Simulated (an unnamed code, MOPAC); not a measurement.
Enthalpy of formation at 298 K of saturated hydrocarbons, in kcal/mol, species as SMILES. Terms: UHF or UKS for open shells; no spin-orbit coupling. Semi-empirical rows: MOPAC heats of formation at their own minima for 298 K.

Measured values: Active Thermochemical Tables 1.112 (ions: stationary electron), as tabulated in the package chemicals; G2/97 table in ASE (Curtiss et al.); they hold spin-orbit and core effects, anharmonicity and other conformers. For C1[C@H]2C[C@@H]12 (enthalpy of formation at 298 K) the tabulated value and RI-MP2/CBS(cc-pVTZ,cc-pVQZ)+[CCSD(T)-MP2]/cc-pVTZ (unnamed code) part by 4.5 kcal/mol: another conformer or state, missing terms or a fault of the table's entry are possible.

The rows were drawn at random among computed neutral closed-shell members with both values; the withheld row is one of them. Species whose geometry shows other bonds than their SMILES are left out. No case is left out for the size of its miss. Left out are saddle points of the reference geometry, anions that the best level run finds unbound, excited spin states, species near biochemistry, cases with under five habitual levels, runs that failed or whose electronic state is in doubt, and table entries that another table contradicts. Sets whose x spans too little for a line are not fitted. A multiple bond counts once.

| species | bonds (x) | AM1 (MOPAC) | measured | second minus first (y) |
|---|---|---|---|---|
| C (CH4) | 4 | -8.8 | -17.8 | -9.0 |
| C(C)CC | 13 | -31.2 | -30.1 | 1.1 |
| C1CC1 | 9 | 17.7 | 12.8 | -4.9 |
| C1CCC1 | 12 | -1.0 | 6.8 | 7.8 |
| CCC [propane] | 10 | -24.3 | -24.9 | -0.6 |

### Question
Fit the last column to a straight line in the number of bonds, and use it to estimate the measured value for C1[C@H]2C[C@@H]12, which has 11 bonds and 78.1 kcal/mol at AM1 (MOPAC).

### Answer
Means: x 9.600, y -1.120. Sums about the means: Sxx 49.2, Sxy 75.56. Slope b = Sxy/Sxx = 1.536, intercept a = mean y - b·mean x = -15.87; the rows scatter about the line by 3.00 (root mean square). Correction a + b·11 = 1.03 kcal/mol. Prediction for C1[C@H]2C[C@@H]12: 79.1 kcal/mol. The measured value is 51.9 kcal/mol, so the fit misses by +27.2 kcal/mol, against +26.2 kcal/mol without it. The fit is meant for species like these alone.
